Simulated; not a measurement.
With plane-wave PAW r²SCAN, Au in the fcc (Cu type) structure (Fm-3m) relaxes to a = 4.124 Å. Au has 12 nearest neighbours from 2.92 Å (cuboctahedral).

Electronic character: metallic (no gap). Gap from r²SCAN with spin–orbit coupling: none (metallic).

An equation-of-state fit gives a bulk modulus of 1530 kbar. The relaxed-ion elastic constants in GPa are C11 = 168, C12 = 147, C44 = 25.1. The elastic constants imply a Debye temperature near 127 K.

Measured, for comparison: a (Å) 4.062 [static lattice; 0 K; as given in Daniel Mejia-Rodriguez, S. B. Trickey, Physical review. B. (2018), arXiv:1807.09216] against 4.124; B₀ (GPa) 182 [static lattice; 0 K; as given in Daniel Mejia-Rodriguez, S. B. Trickey, Physical review. B. (2018), arXiv:1807.09216] against 153; C11 (GPa) 202 [0 K or low temperature; 0 K; as given in Cristiano Malica, Andrea Dal Corso, Journal of Physics Condensed Matter (2021), arXiv:2109.00459] against 168. The calculation is for a static lattice.

The cell was relaxed with r²SCAN under the symmetry of its start. As this level gives no gap, shear constants depend on the k-mesh and smearing (Fermi–Dirac, 0.1 eV here). Scalar-relativistic: spin–orbit coupling is off unless named, which matters more the heavier the elements.

Potentials: the later of the program's two PAW sets.
